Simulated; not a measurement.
# C₂HSi (doublet): trial inputs and their diagnosis at distance C2–Si3 = 1.874 Å

2 inputs are run for C₂HSi (doublet) as typed; the log has to tell whether the result can be used and what must change.

The runs use an electronic-structure code, Gaussian basis; the settings change from run to run.

21 further runs of the same task are left out: 16 that didn't finish, 5 set aside as unsound or not needed.

## 1. What is computed

The geometry derives from a PBE0/def2-TZVP stationary point (not a proven minimum). One bond is set to the value named and the two fragments are kept rigid.

4 atoms, charge 0, spin multiplicity 2.

Atoms are counted from 1 here; the program's logs count them from 0.

Bond lengths: C1–C2 1.277 Å, C2–Si3 1.874 Å, Si3–H4 1.502 Å. Angles: C1–C2–Si3 166.4°, C2–Si3–H4 118.3°.

## 2. Input 1

File in.yaml:

```yaml
crystal:
  periodic: [false, false, false]
  atoms:
    - {symbol: C, position_ang: [0.000000, 0.024015, 2.016936]}
    - {symbol: C, position_ang: [0.000000, 0.148365, 0.745891]}
    - {symbol: Si, position_ang: [0.000000, -0.113122, -1.109776]}
    - {symbol: H, position_ang: [0.000000, 1.097965, -1.999009]}
basis:
  gaussian: {orbitals: 6-31G, fitting: {mean_field: def2-universal-jkfit}}
magnetization: {spin_polarized: false, initial_magnetization: 1}
correlation: {method: ccsd_t, frozen_orbitals: {C: 9}}
accuracy: high
scf: {lower_state_search: light}
```

Run with:

```sh
> dft run in.yaml --threads 1 --pin off --events-out ev --progress --plain --max-ram 2393MiB
```

Log:

```text
Functional definition: HF
  name "HF"
  cite "Fock, Z. Phys. 61, 126 (1930) doi:10.1007/BF01340294"
  parent pbe
  exchange = exact_x
  correlation = 0
Error: "frozen_orbitals" has no count for Si
```

Wall time 0.03 s (1 thread of Arm Neoverse V2, shared host).

Diagnosis: The run was refused. The frozen-orbital counts are incomplete or too large. Cure: leave frozen_orbitals out, or give each element a count that its core has.

## 3. Input 2

File in.yaml:

```yaml
crystal:
  periodic: [false, false, false]
  atoms:
    - {symbol: C, position_ang: [0.000000, 0.024015, 2.016936]}
    - {symbol: C, position_ang: [0.000000, 0.148365, 0.745891]}
    - {symbol: Si, position_ang: [0.000000, -0.113122, -1.109776]}
    - {symbol: H, position_ang: [0.000000, 1.097965, -1.999009]}
basis:
  gaussian: {orbitals: STO-3G}
magnetization: {spin_polarized: false, initial_magnetization: 1}
correlation: {method: fic_mrcisd_q, electrons: all, active_space: {window: {electrons: 3, orbitals: 3}, states: [{multiplicity: 2, irrep: Sigma, weights: [1]}]}}
```

Same command.

Log:

```text
Functional definition: HF
  name "HF"
  cite "Fock, Z. Phys. 61, 126 (1930) doi:10.1007/BF01340294"
  parent pbe
  exchange = exact_x
  correlation = 0
the irreps are read with x along [0.000, 1.000, 0.000], y along [0.000, 0.000, 1.000] and z along [1.000, 0.000, 0.000] of the geometry given
340 factors; integrals over basis functions are off by at most 2.7e-8 eV
mean field evaluation 1: about -9810.9444 eV, gradient 2.5e1 eV
mean field evaluation 2: about -9810.9539 eV, gradient 2.5e1 eV
mean field evaluation 4: about -9814.3642 eV, gradient 8.6e0 eV
mean field evaluation 8: about -9814.8685 eV, gradient 2.2e0 eV
mean field evaluation 16: about -9815.4208 eV, gradient 3.0e-3 eV
mean field evaluation 32: about -9809.0530 eV, gradient 1.7e-3 eV
mean field evaluation 64: about -9812.5311 eV, gradient 1.9e-6 eV
mean field evaluation 96: about -9804.3749 eV, gradient 7.6e0 eV
mean field evaluation 128: about -9815.4190 eV, gradient 1.9e-1 eV
mean field -9815.41987680 eV, -360.7100273417 hartree, gradient 2.0e-6 eV, S^2 0.750000; 16 other end points of the search recorded, 0 dependent functions left out
reference -9815.41987680 eV, -360.7100273417 hartree; 14, 13 occupied and 6, 7 virtual orbitals, 340 factors
Error: the irrep Sigma is not accepted for these orbitals, which take A', A'', or 1 to 2
```

It took 0.42 s on 1 thread of Arm Neoverse V2, shared host.

**Diagnosis.** The run stopped with an error. The symmetry label isn't in the molecule's group. Cure: name an irrep that the log lists.

## 4. How the runs ended

```csv
input,level,ended,cause,time
1,CCSD(T) on ROHF/6-31G,refused,the frozen-orbital counts are incomplete or too large,0.03 s
2,"MRCISD+Q(3,3)/STO-3G",stopped by an error,the symmetry label isn't in the molecule's group,0.42 s
```

1 refused, 1 stopped by an error.
